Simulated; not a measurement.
```yaml
crystal:
  periodic: [false, false, false]
  atoms:
    - {symbol: C, position_ang: [-1.016946, 0.148630, -1.712918]}
    - {symbol: C, position_ang: [-0.400536, -0.356582, -0.546700]}
    - {symbol: F, position_ang: [-0.819471, -1.415177, -0.064564]}
    - {symbol: O, position_ang: [0.782057, -0.049456, -0.100977]}
    - {symbol: C, position_ang: [1.082232, 0.229793, 1.416145]}
    - {symbol: H, position_ang: [-0.697762, 1.063344, -2.112497]}
    - {symbol: H, position_ang: [-1.827359, -0.276417, -2.041911]}
    - {symbol: H, position_ang: [1.774330, 0.535054, 1.611629]}
    - {symbol: H, position_ang: [0.728560, -0.901908, 1.753438]}
    - {symbol: H, position_ang: [0.052197, 0.606218, 1.814317]}
basis:
  gaussian: {orbitals: def2-TZVPP}
hamiltonian: {xc: {name: HF}, dispersion: rvv10}
output: {forces: true}
```

```sh
$ dft run in.yaml --threads 4 --pin off --events-out ev --progress --plain --max-ram 10444MiB
```

Task: How does the program answer? (An estimate is asked.)

Result: Computed: The input was rejected before any iteration.
```
Error: inconsistent input (hamiltonian.dispersion, hamiltonian.xc): `dispersion: rvv10` has no transferable b for PBE exchange — Sabatini et al. (2013) fitted b=6.3 to rPW86, and the PBE refits of Peng & Perdew (2017) are task-dependent (b=6.6 S22 / b=10.0 layered). Use `xc: {exchange: rpw86, correlation: pbe}` for the original rVV10 or `xc: r2scan` for the r²SCAN+rVV10 pairing
```
